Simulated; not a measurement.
# CH₂Li (doublet): correlated methods under varied settings at distance C1–H3 = 1.323 Å

What do other methods and options give for CH₂Li (doublet) at this geometry, and how long do they take?

Program: an electronic-structure code, Gaussian basis. Level of theory: the settings change from run to run. These are calculated values, not measurements.

40 further runs of the same task are left out: 22 for a known fault of the program, 17 that didn't finish, 1 set aside as unsound or not needed.

## 1. The system

The geometry derives from a PBE0/def2-TZVP stationary point (not a proven minimum). One bond is set to the value named and the two fragments are kept rigid.

4 atoms, charge 0, spin multiplicity 2.

Atoms are counted from 1 here; the program's logs count them from 0.

Bond lengths: C1–Li2 1.909 Å, C1–H3 1.323 Å, C1–H4 1.100 Å. Angles: Li2–C1–H3 127.2°, Li2–C1–H4 127.2°, H3–C1–H4 105.6°.

## 2. CASCI(3,2)/def2-mTZVP

in.yaml reads:

```yaml
crystal:
  periodic: [false, false, false]
  atoms:
    - {symbol: C, position_ang: [0.000000, -0.008539, 0.561528]}
    - {symbol: Li, position_ang: [0.000000, -0.008539, -1.347487]}
    - {symbol: H, position_ang: [0.000000, 1.045262, 1.361423]}
    - {symbol: H, position_ang: [0.000000, -0.884699, 1.226583]}
basis:
  gaussian: {orbitals: def2-mTZVP}
magnetization: {spin_polarized: false, initial_magnetization: 1}
hamiltonian: {pseudopotentials: {relativity: scalar}}
correlation: {active_space: {window: {electrons: 3, orbitals: 2}, fixed_orbitals: true}}
scf: {lower_state_search: off}
```

On the command line:

```
$ dft run in.yaml --threads 1 --pin off --events-out ev --progress --plain --max-ram 2393MiB
```

Log:

```text
Functional definition: HF
  name "HF"
  cite "Fock, Z. Phys. 61, 126 (1930) doi:10.1007/BF01340294"
  parent pbe
  exchange = exact_x
  correlation = 0
these checks for a lower state are left out or cut short: stability, starts, cluster_reference, orbital_swaps, neighbouring_geometries, increment
348 factors; integrals over basis functions are off by at most 1.2e-3 eV
mean field evaluation 1: about -1261.2644 eV, gradient 2.1e1 eV
mean field evaluation 2: about -1261.2672 eV, gradient 2.1e1 eV
mean field evaluation 4: about -1262.3318 eV, gradient 7.7e0 eV
mean field evaluation 8: about -1262.5607 eV, gradient 5.3e-2 eV
mean field -1262.56063027 eV, -46.3982473683 hartree, gradient 3.0e-6 eV, S^2 0.750000; 0 other end points of the search recorded, 0 dependent functions left out
reference -1262.56063027 eV, -46.3982473683 hartree; 6, 5 occupied and 27, 28 virtual orbitals, 348 factors
state -1262.56063027 eV, -46.3982473683 hartree
Total energy: -1262.56063027 eV, -46.3982473683 hartree
Relativity: scalar
Checks for a lower state left out: stability, starts, cluster_reference, orbital_swaps, neighbouring_geometries, increment
```

It took 0.12 s on 1 thread of Arm Neoverse V1, shared host.

From the report: 1 determinant; active occupations 2.00, 1.00. With so small a space the active step adds no correlation: the energy is the mean field's.

## 3. NEVPT4(SD)(3,3)/6-31G

in.yaml reads:

```yaml
crystal:
  periodic: [false, false, false]
  atoms:
    - {symbol: C, position_ang: [0.000000, -0.008539, 0.561528]}
    - {symbol: Li, position_ang: [0.000000, -0.008539, -1.347487]}
    - {symbol: H, position_ang: [0.000000, 1.045262, 1.361423]}
    - {symbol: H, position_ang: [0.000000, -0.884699, 1.226583]}
basis:
  gaussian: {orbitals: 6-31G}
magnetization: {spin_polarized: false, initial_magnetization: 1}
correlation: {method: fic_nevpt4_sd, electrons: outside_noble_gas, active_space: {window: {electrons: 3, orbitals: 3}}}
scf: {lower_state_search: off}
```

Launched as before.

Log (excerpt; [...] marks lines left out):

```text
Functional definition: HF
  name "HF"
  cite "Fock, Z. Phys. 61, 126 (1930) doi:10.1007/BF01340294"
  parent pbe
[...]
317 factors; integrals over basis functions are off by at most 2.8e-4 eV
[...]
mean field -1261.50404157 eV, -46.3594184497 hartree, gradient 1.9e-6 eV, S^2 0.750000; 0 other end points of the search recorded, 0 dependent functions left out
reference -1261.50404157 eV, -46.3594184497 hartree; 6, 5 occupied and 16, 17 virtual orbitals, 317 factors
state -1261.82233588 eV, -46.3711155496 hartree
state -1261.82233588 eV, -46.3711155496 hartree; corrected -1264.26676617 eV, -46.4609467059 hartree
Total energy: -1264.26676617 eV, -46.4609467059 hartree
Checks for a lower state left out: stability, starts, cluster_reference, orbital_swaps, neighbouring_geometries, increment
```

It took 0.33 s on 1 thread of Arm Neoverse V1, shared host.

From the report: 5 determinants; active occupations 1.98, 1.00, 0.02.

## 4. HF/STO-3G

in.yaml reads:

```yaml
crystal:
  periodic: [false, false, false]
  atoms:
    - {symbol: C, position_ang: [0.000000, -0.008539, 0.561528]}
    - {symbol: Li, position_ang: [0.000000, -0.008539, -1.347487]}
    - {symbol: H, position_ang: [0.000000, 1.045262, 1.361423]}
    - {symbol: H, position_ang: [0.000000, -0.884699, 1.226583]}
basis:
  gaussian: {orbitals: STO-3G}
magnetization: {spin_polarized: true, initial_magnetization: 1}
hamiltonian: {xc: hf}
accuracy: high
scf: {lower_state_search: off}
output: {orbitals: {seedname: orbitals}}
```

Launched as before.

Log:

```text
Functional definition: HF
  name "HF"
  cite "Fock, Z. Phys. 61, 126 (1930) doi:10.1007/BF01340294"
  parent pbe
  exchange = exact_x
  correlation = 0
these checks for a lower state are left out or cut short: stability, starts, cluster_reference, orbital_swaps, neighbouring_geometries, increment
188 factors; integrals over basis functions are off by at most 6.6e-8 eV
mean field evaluation 1: about -1244.7458 eV, gradient 5.1e0 eV
mean field evaluation 2: about -1244.8154 eV, gradient 5.1e0 eV
mean field evaluation 4: about -1245.1928 eV, gradient 9.8e-1 eV
mean field evaluation 8: about -1245.2199 eV, gradient 7.7e-3 eV
mean field evaluation 16: about -1245.2199 eV, gradient 2.6e-8 eV
mean field -1245.21992993 eV, -45.7609883846 hartree, gradient 2.6e-8 eV, S^2 0.786072; 0 other end points of the search recorded, 0 dependent functions left out
reference -1245.21992993 eV, -45.7609883846 hartree; 6, 5 occupied and 6, 7 virtual orbitals, 188 factors
Total energy: -1245.21992993 eV, -45.7609883846 hartree
Checks for a lower state left out: stability, starts, cluster_reference, orbital_swaps, neighbouring_geometries, increment
```

It took 0.06 s on 1 thread of Arm Neoverse V1, shared host.

From the report: ⟨S²⟩ of the determinant 0.786 (pure doublet: 0.75).

## 5. BCCD(T) on UHF/def2-SVPD

Edit in.yaml of step 4 so:

```diff
@@ -8,7 +8,5 @@
 basis:
-  gaussian: {orbitals: STO-3G}
+  gaussian: {orbitals: def2-SVPD}
 magnetization: {spin_polarized: true, initial_magnetization: 1}
-hamiltonian: {xc: hf}
+correlation: {method: bccd_t, electrons: outside_noble_gas}
 accuracy: high
-scf: {lower_state_search: off}
-output: {orbitals: {seedname: orbitals}}
```

Same command.

Log (excerpt; [...] marks lines left out):

```text
Functional definition: HF
  name "HF"
  cite "Fock, Z. Phys. 61, 126 (1930) doi:10.1007/BF01340294"
  parent pbe
[...]
1042 factors; integrals over basis functions are off by at most 3.0e-9 eV
[...]
mean field -1261.16711525 eV, -46.3470366358 hartree, gradient 1.5e-8 eV, S^2 0.763471; 2 other end points of the search recorded, 0 dependent functions left out
determinant -1261.16711525 eV, -46.3470366358 hartree, with singles and doubles -1265.55501208 eV, -46.5082888700 hartree
determinant -1258.78775983 eV, -46.2595969368 hartree, with singles and doubles -1262.77328121 eV, -46.4060621459 hartree
determinant -1258.43120106 eV, -46.2464936438 hartree, with singles and doubles -1262.98871125 eV, -46.4139790539 hartree
2 core orbitals not correlated: weight in the atoms' cores, before any rotation towards them, 1.000 or more for the frozen orbitals, at most 0.000 for the correlated occupied ones
reference -1261.16711525 eV, -46.3470366358 hartree; 4, 3 occupied and 42, 43 virtual orbitals, 1042 factors
second order -3.79397346 eV of doubles, -0.00000000 eV of singles
cycle   1  -4.36244657 eV  change   -1.1e-1 eV  update   2.0e-2
[...]
cycle  24  -4.37104367 eV  change  -1.5e-10 eV  update  8.0e-10
perturbative correction -0.14484369 eV, -0.0053229075 hartree
Total energy: -1265.68300262 eV, -46.5129924355 hartree
```

Wall time 3.5 s (1 thread of Arm Neoverse V1, shared host); peak memory 0.25 GiB.

From the report: ⟨S²⟩ of the determinant 0.763 (pure doublet: 0.75); correlation -4.5159 eV; largest double amplitude 0.02.

## 6. CCSDT(Q) on UHF/6-31G

Edit in.yaml of step 5 so:

```diff
@@ -8,5 +8,5 @@
 basis:
-  gaussian: {orbitals: def2-SVPD}
+  gaussian: {orbitals: 6-31G}
 magnetization: {spin_polarized: true, initial_magnetization: 1}
-correlation: {method: bccd_t, electrons: outside_noble_gas}
-accuracy: high
+correlation: {method: ccsdt_q, electrons: outside_noble_gas, diis_vectors: 2}
+scf: {lower_state_search: full}
```

The command is unchanged.

Log:

```text
Functional definition: HF
  name "HF"
  cite "Fock, Z. Phys. 61, 126 (1930) doi:10.1007/BF01340294"
  parent pbe
  exchange = exact_x
  correlation = 0
499 factors; integrals over basis functions are off by at most 1.7e-7 eV
mean field evaluation 1: about -1260.5299 eV, gradient 1.3e1 eV
mean field evaluation 2: about -1260.5440 eV, gradient 1.3e1 eV
mean field evaluation 4: about -1261.5502 eV, gradient 9.3e-1 eV
mean field evaluation 8: about -1261.5683 eV, gradient 2.9e-3 eV
mean field evaluation 16: about -1261.5442 eV, gradient 2.0e-1 eV
mean field evaluation 32: about -1261.5683 eV, gradient 2.1e-6 eV
mean field evaluation 64: about -1259.2072 eV, gradient 2.3e-1 eV
mean field evaluation 96: about -1258.6085 eV, gradient 3.7e-1 eV
mean field -1261.56827175 eV, -46.3617788652 hartree, gradient 6.8e-6 eV, S^2 0.766298; 5 other end points of the search recorded, 0 dependent functions left out
determinant -1261.56827175 eV, -46.3617788652 hartree, with singles and doubles -1264.30118996 eV, -46.4622117571 hartree
determinant -1259.20577892 eV, -46.2749588549 hartree, with singles and doubles -1261.75464472 eV, -46.3686279455 hartree
determinant -1258.79922481 eV, -46.2600182670 hartree, with singles and doubles -1261.09143049 eV, -46.3442552719 hartree
2 core orbitals not correlated: weight in the atoms' cores, before any rotation towards them, 1.000 or more for the frozen orbitals, at most 0.000 for the correlated occupied ones
reference -1261.56827175 eV, -46.3617788652 hartree; 4, 3 occupied and 16, 17 virtual orbitals, 499 factors
second order -2.22577658 eV of doubles, -0.00000000 eV of singles
cycle   1  -2.52816617 eV  change   -3.0e-1 eV  update   6.0e-2
cycle   2  -2.73528777 eV  change   -2.1e-1 eV  update   2.9e-2
cycle   3  -2.79920825 eV  change   -6.4e-2 eV  update   1.6e-2
cycle   4  -2.80255334 eV  change   -3.3e-3 eV  update   7.3e-3
cycle   5  -2.80609853 eV  change   -3.5e-3 eV  update   4.7e-3
cycle   6  -2.80431416 eV  change    1.8e-3 eV  update   2.8e-3
cycle   7  -2.80302900 eV  change    1.3e-3 eV  update   1.8e-3
cycle   8  -2.80213064 eV  change    9.0e-4 eV  update   1.4e-3
cycle   9  -2.80190203 eV  change    2.3e-4 eV  update   9.2e-4
cycle  10  -2.80197119 eV  change   -6.9e-5 eV  update   5.7e-4
cycle  11  -2.80202583 eV  change   -5.5e-5 eV  update   3.8e-4
cycle  12  -2.80204350 eV  change   -1.8e-5 eV  update   2.4e-4
cycle  13  -2.80201309 eV  change    3.0e-5 eV  update   1.7e-4
cycle  14  -2.80196861 eV  change    4.4e-5 eV  update   1.2e-4
cycle  15  -2.80192094 eV  change    4.8e-5 eV  update   9.0e-5
cycle  16  -2.80187655 eV  change    4.4e-5 eV  update   7.2e-5
cycle  17  -2.80184400 eV  change    3.3e-5 eV  update   5.6e-5
cycle  18  -2.80182770 eV  change    1.6e-5 eV  update   4.3e-5
cycle  19  -2.80181304 eV  change    1.5e-5 eV  update   3.4e-5
cycle  20  -2.80180997 eV  change    3.1e-6 eV  update   2.5e-5
cycle  21  -2.80181001 eV  change   -3.4e-8 eV  update   1.8e-5
cycle  22  -2.80181248 eV  change   -2.5e-6 eV  update   1.3e-5
cycle  23  -2.80181473 eV  change   -2.2e-6 eV  update   9.3e-6
cycle  24  -2.80181743 eV  change   -2.7e-6 eV  update   7.0e-6
cycle  25  -2.80181955 eV  change   -2.1e-6 eV  update   5.6e-6
cycle  26  -2.80182117 eV  change   -1.6e-6 eV  update   4.4e-6
cycle  27  -2.80182257 eV  change   -1.4e-6 eV  update   3.6e-6
cycle  28  -2.80182398 eV  change   -1.4e-6 eV  update   2.8e-6
cycle  29  -2.80182454 eV  change   -5.6e-7 eV  update   2.1e-6
cycle  30  -2.80182500 eV  change   -4.6e-7 eV  update   1.6e-6
cycle  31  -2.80182512 eV  change   -1.2e-7 eV  update   1.2e-6
cycle  32  -2.80182510 eV  change    2.1e-8 eV  update   8.8e-7
cycle  33  -2.80182494 eV  change    1.6e-7 eV  update   6.8e-7
perturbative correction -0.00430297 eV, -0.0001581312 hartree
Total energy: -1264.37439966 eV, -46.4649021638 hartree
```

Run time: 2.5 s. Hardware: 1 thread of Arm Neoverse V1, shared host.

From the report: ⟨S²⟩ of the determinant 0.766 (pure doublet: 0.75); correlation -2.8061 eV; T1 0.024; largest double amplitude 0.04.

## 7. CCSDT/STO-3G

in.yaml reads:

```yaml
crystal:
  periodic: [false, false, false]
  atoms:
    - {symbol: C, position_ang: [0.000000, -0.008539, 0.561528]}
    - {symbol: Li, position_ang: [0.000000, -0.008539, -1.347487]}
    - {symbol: H, position_ang: [0.000000, 1.045262, 1.361423]}
    - {symbol: H, position_ang: [0.000000, -0.884699, 1.226583]}
basis:
  gaussian: {orbitals: STO-3G}
magnetization: {spin_polarized: false, initial_magnetization: 1}
hamiltonian: {xc: {name: PBE}}
correlation: {method: ccsdt, electrons: all}
```

The command is unchanged.

Log (excerpt; [...] marks lines left out):

```text
Functional definition: PBE
  name "PBE"
  cite "Perdew, Burke & Ernzerhof, Phys. Rev. Lett. 77, 3865 (1996) doi:10.1103/PhysRevLett.77.3865"
  parent pbe
[...]
185 factors; integrals over basis functions are off by at most 2.4e-7 eV
[...]
mean field -1252.15653556 eV, -46.0159039396 hartree, gradient 8.4e-6 eV, S^2 0.750000; 5 other end points of the search recorded, 0 dependent functions left out
[...]
reference -1244.96441484 eV, -45.7515983780 hartree; 6, 5 occupied and 6, 7 virtual orbitals, 185 factors
second order -1.81703735 eV of doubles, -0.11669127 eV of singles
cycle   1  -2.26116044 eV  change   -3.3e-1 eV  update   6.7e-2
[...]
cycle  20  -2.58730533 eV  change    8.6e-7 eV  update   1.2e-6
Total energy: -1247.55172016 eV, -45.8466800950 hartree
```

Wall time 2.3 s (1 thread of Arm Neoverse V1, shared host).

From the report: correlation -2.5873 eV; T1 0.023; largest double amplitude 0.06. The orbitals are Kohn-Sham ones, so correlation energy and T1 don't compare with those on Hartree-Fock orbitals.

## 8. The runs in one table

Where basis and cores are those of an earlier FCI/6-31G run (-1264.3742 eV), and the state is the same kind, the miss against it is given.

| level | correlated | functions | energy (eV) | from FCI (meV) | time |
| --- | --- | --- | --- | --- | --- |
| CASCI(3,2)/def2-mTZVP (relativity set) |  | 33 | -1262.5606 |  | 0.12 s |
| NEVPT4(SD)(3,3)/6-31G | outside noble gas | 22 | -1264.2668 | 107.4 | 0.33 s |
| HF/STO-3G |  | 12 | -1245.2199 |  | 0.06 s |
| BCCD(T) on UHF/def2-SVPD | outside noble gas | 48 | -1265.6830 |  | 3.5 s |
| CCSDT(Q) on UHF/6-31G | outside noble gas | 22 | -1264.3744 | -0.2 | 2.5 s |
| CCSDT/STO-3G (on PBE orbitals) | all | 12 | -1247.5517 |  | 2.3 s |

## 9. Outcome

| quantity | value |
| --- | --- |
| runs | 6 |
| quickest | HF/STO-3G, 0.06 s |
| slowest | BCCD(T) on UHF/def2-SVPD, 3.5 s |

**Reading.** Total energies in different bases, with other cores or another treatment of relativity can't be set against each other. BCCD(T) on UHF/def2-SVPD took 58 times as long as HF/STO-3G; the jobs differ in more than the method. Among the correlated runs with a miss given, it spans -0 to +107 meV.
